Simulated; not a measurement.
According to PBE+D3(BJ) in a plane-wave PAW code, C in the diamond structure (Fd-3m) relaxes to a = 3.557 Å. C has 4 nearest neighbours from 1.54 Å (tetrahedral).

It is gapped at this level: 4.15 eV (indirect). The valence maximum lies at Γ and the conduction minimum on the Γ–X line, 73 % of the way from Γ (6 equivalent valleys). HSE06 on the same cell gives 5.31 eV. Electrons at the band edge weigh 0.29, 0.29, 1.6 mₑ (principal values).

Perturbation theory gives ε∞ = 5.83. The phonon dispersion is stable (no imaginary branch). The highest mode at Γ lies at 161.9 meV.

Measured, for comparison: gap (eV) 5.48 [0 K or low temperature; as given in arXiv:1206.3780] against 4.15; HSE06 5.31; a (Å) 3.553 [static lattice; 0 K; as given in Daniel Mejia-Rodriguez, S. B. Trickey, Physical review. B. (2018), arXiv:1807.09216] against 3.557; ε∞ 5.70 [room temperature; 300 K; as given in Jonathan M. Skelton, David S. D. Gunn, Sebastian Metz et al., Journal of Chemical Theory and Computation (2020), arXiv:2005.00277] against 5.83. The calculation is for a static lattice.

The cell was relaxed with PBE+D3(BJ) under the symmetry of its start. The volume moved by -27 % from the start of the relaxation.

Potentials: the later of the program's two PAW sets.
